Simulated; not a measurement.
Rock-salt KF, relaxed (plane waves) with several semilocal functionals. Each gives its own volume and its own bulk modulus:

```json
[
 {"level": "LDA", "V0 (Å³/atom)": "17.196", "bulk modulus (GPa)": "43.71", "ln V0": "2.8447", "ln B0": "3.7776"},
 {"level": "PBEsol", "V0 (Å³/atom)": "18.679", "bulk modulus (GPa)": "33.14", "ln V0": "2.9274", "ln B0": "3.5007"},
 {"level": "PBE", "V0 (Å³/atom)": "19.914", "bulk modulus (GPa)": "28.96", "ln V0": "2.9914", "ln B0": "3.3659"}
]
```

### Question
Fit a straight line to ln B0 against ln V0. What does it predict for r²SCAN, whose volume is 18.803 Å³/atom?

### Answer
With x = ln V0 and y = ln B0: means 2.92117 and 3.54807; Σ(Δx Δy) = -0.03064, Σ(Δx²) = 0.01082, so the slope is -2.83. At x = 2.9340 the line gives y = 3.54807 + (-2.83) × (2.9340 − 2.92117) = 3.5118, or 33.51 GPa. The run with r²SCAN gives 35.23 GPa, +5.1 % from the line. The rows used scatter about it by up to 2.9 %, while the largest value lies 51 % above the smallest. For comparison, PBE's own equation of state has B′ = 4.8, the slope −d ln B/d ln V at a fixed functional; the two needn't agree, since functionals also differ at one volume.

Measured: 34.2 GPa (measured, 4 K, zero-point motion not removed; as tabulated in Doll and Stoll (1997), arXiv:cond-mat/9707218).

The program's density-functional and Hartree–Fock values are scalar-relativistic unless marked +SOC, with PAW data made under PBE.

The program is an electronic-structure code.
